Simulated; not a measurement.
# AlBH₂ (singlet): inputs that go wrong at scale of all distances = 2.018

3 inputs are run for AlBH₂ (singlet) as typed; the log has to tell whether the result can be used and what must change.

The runs use an electronic-structure code, Gaussian basis; the settings change from run to run.

10 further runs of the same task are left out: 6 that didn't finish, 4 set aside as unsound or not needed.

## 1. The system

The geometry derives from a PBE0/def2-TZVP stationary point (not a proven minimum). All distances are scaled together.

4 atoms, charge 0, spin multiplicity 1.

Atoms are counted from 1 here; the program's logs count them from 0.

No contacts short enough for the rule that draws bonds.

## 2. Attempt 1

File in.yaml:

```yaml
crystal:
  periodic: [false, false, false]
  atoms:
    - {symbol: B, position_ang: [0.000000, 0.000000, 2.996297]}
    - {symbol: Al, position_ang: [0.000000, 0.000000, -1.524933]}
    - {symbol: H, position_ang: [0.000000, 2.028050, 4.341568]}
    - {symbol: H, position_ang: [0.000000, -2.028050, 4.341568]}
basis:
  gaussian: {orbitals: 6-31G}
magnetization: {spin_polarized: false}
correlation: {method: sc_nevpt2, electrons: outside_noble_gas}
```

Run with:

```
dft run in.yaml --threads 1 --pin off --events-out ev --progress --plain --max-ram 2393MiB
```

The program printed:

```text
Error: this correlation method needs an active space: name one as the reference
```

Wall time 0.03 s (1 thread of Intel Xeon Platinum 8375C at 2.90GHz, shared host).

**Diagnosis.** The run was refused. This method needs an active space and has none. Fix: add an active_space block.

## 3. Attempt 2

File in.yaml:

```yaml
crystal:
  periodic: [false, false, false]
  atoms:
    - {symbol: B, position_ang: [0.000000, 0.000000, 2.996297]}
    - {symbol: Al, position_ang: [0.000000, 0.000000, -1.524933]}
    - {symbol: H, position_ang: [0.000000, 2.028050, 4.341568]}
    - {symbol: H, position_ang: [0.000000, -2.028050, 4.341568]}
basis:
  gaussian: {orbitals: 6-31G}
magnetization: {spin_polarized: false}
hamiltonian: {pseudopotentials: {relativity: scalar}}
correlation: {method: ccsd(t), electrons: all}
scf: {lower_state_search: light}
```

Same command.

The program printed:

```text
Error: YAML parse error: error: line 12 column 23: unknown variant `ccsd(t)`, expected one of mp2, rpa, ccsd, ccsd_t, bccd, bccd_t, ccsdt, ccsdt_q, ccsdt_q_b, ccsdtq, fci, sc_nevpt2, fic_nevpt4_sd, fic_mrcisd_q, fic_mrcisd_q_relaxed
  --> <input>:12:23
   |
10 | magnetization: {spin_polarized: false}
11 | hamiltonian: {pseudopotentials: {relativity: scalar}}
12 | correlation: {method: ccsd(t), electrons: all}
   |                       ^ unknown variant `ccsd(t)`, expected one of mp2, rpa, ccsd, ccsd_t, bccd, bccd_t, ccsdt, ccsdt_q, ccsdt_q_b, ccsdtq, fci, sc_nevpt2, fic_nevpt4_sd, fic_mrcisd_q, fic_mrcisd_q_relaxed
13 | scf: {lower_state_search: light}
   |
```

Wall time 0.03 s (1 thread of Intel Xeon Platinum 8375C at 2.90GHz, shared host).

Diagnosis: The run was refused. The method's name isn't one that the program knows. To mend it, name one from the list in the message.

## 4. Attempt 3

File in.yaml:

```yaml
crystal:
  periodic: [false, false, false]
  atoms:
    - {symbol: B, position_ang: [0.000000, 0.000000, 2.996297]}
    - {symbol: Al, position_ang: [0.000000, 0.000000, -1.524933]}
    - {symbol: H, position_ang: [0.000000, 2.028050, 4.341568]}
    - {symbol: H, position_ang: [0.000000, -2.028050, 4.341568]}
basis:
  gaussian: {orbitals: 6-31G}
magnetization: {spin_polarized: true, initial_magnetization: 4}
correlation: {method: ccsd, electrons: outside_noble_gas}
output: {forces: true}
```

Same command.

The program printed (excerpt; [...] marks lines left out):

```text
Functional definition: HF
  name "HF"
  cite "Fock, Z. Phys. 61, 126 (1930) doi:10.1007/BF01340294"
  parent pbe
[...]
328 factors; integrals over basis functions are off by at most 2.2e-4 eV
[...]
mean field -7275.51140903 eV, -267.3701127631 hartree, gradient 2.4e-6 eV, S^2 6.037206; 43 other end points of the search recorded, 0 dependent functions left out
determinant -7275.51140903 eV, -267.3701127631 hartree, with singles and doubles -7277.48361135 eV, -267.4425898616 hartree
determinant -7275.50207682 eV, -267.3697698108 hartree, with singles and doubles -7277.45833297 eV, -267.4416608981 hartree
determinant -7275.48676916 eV, -267.3692072647 hartree, with singles and doubles -7277.43937202 eV, -267.4409640961 hartree
determinant -7275.23935874 eV, -267.3601150994 hartree, with singles and doubles -7277.23153960 eV, -267.4333263958 hartree
[...]
6 core orbitals not correlated: weight in the atoms' cores, before any rotation towards them, 1.000 or more for the frozen orbitals, at most 0.000 for the correlated occupied ones
reference -7275.51140903 eV, -267.3701127631 hartree; 6, 2 occupied and 14, 18 virtual orbitals, 328 factors
second order -1.09184004 eV of doubles, -0.00000000 eV of singles
cycle   1  -1.97881166 eV  change    3.2e-7 eV  update   3.0e-6
[...]
cycle   7  -1.97881050 eV  change   -1.8e-9 eV  update   6.5e-9
[...]
Total energy: -7277.49021953 eV, -267.4428327078 hartree
Atom 0 at     0.000000     0.000000     2.996297 Å, force    -0.000000     0.000000    -0.004720 eV/Å
Atom 1 at     0.000000     0.000000    -1.524933 Å, force     0.000000     0.000000     0.041570 eV/Å
Atom 2 at     0.000000     2.028050     4.341568 Å, force     0.000000    -0.052491    -0.018425 eV/Å
Atom 3 at     0.000000    -2.028050     4.341568 Å, force     0.000000     0.052491    -0.018425 eV/Å
Dipole moment:    -0.000000    -0.000000    -0.067650 e Å
```

Wall time 4.9 s (1 thread of Intel Xeon Platinum 8375C at 2.90GHz, shared host).

Diagnosis: The run converged, which proves nothing about the input. Far too many unpaired electrons are asked for. Its energy belongs to the state of multiplicity 5, not to the singlet that was meant. To mend it, set initial_magnetization to that of the wanted state.

## 5. Summary

| attempt | level | ended | cause | time |
| --- | --- | --- | --- | --- |
| 1 | 'sc_nevpt2'/6-31G | refused | this method needs an active space and has none | 0.03 s |
| 2 | 'ccsd(t)'/6-31G | refused | the method's name isn't one that the program knows | 0.03 s |
| 3 | CCSD on UHF/6-31G | converged | far too many unpaired electrons are asked for | 4.9 s |

2 refused, 1 converged. The input that converges on a wrong geometry or spin is the dangerous one: no error points at it, so geometry and ⟨S²⟩ have to be checked.
